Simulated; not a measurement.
Results of Hartree–Fock (PAW) for zinc-blende ZnTe.

Settings: plane-wave cutoff 460 eV, 8×8×8 k mesh, Fermi–Dirac smearing 0.01 eV, scalar-relativistic PAW data made under PBE.

The direct gap at Γ against volume; x = 100 ln(V/32.038 Å³). One gap is withheld.

| V (Å³/atom) | x | gap (eV) |
|---|---|---|
| 30.436 | -5.13 | ? |
| 31.448 | -1.86 | 7.760 |
| 32.038 | 0.00 | 7.639 |
| 32.839 | 2.47 | 7.479 |
| 33.640 | 4.88 | 7.325 |

Problem. Fit a straight line to the rows shown, give the volume deformation potential and predict the withheld gap.

Solution. Means of the 4 rows: x̄ = 1.373, ȳ = 7.5507 eV. Σ(x − x̄)(y − ȳ) = -1.6681 and Σ(x − x̄)² = 25.840, so the slope is -0.0646 eV per unit of x, and dE_g/d ln V = -6.5 eV. At x = -5.13: 7.5507 + (-0.0646) × (-5.13 − (1.373)) = 7.971 eV. The run gives 7.975 eV, 0.004 eV above the line.

Measured, for comparison: band gap 2.43 eV (zero-point renormalisation of 40 meV (experimental, the table's column) added back here, direct; inputs from Miglio et al. (2020), arXiv:2011.12765).

Spin–orbit coupling is not included; with these elements it can move the gap by several tenths of an eV or more.

Note: the cell is over a tenth larger in volume than the published one, which is Hartree–Fock's own overestimate.
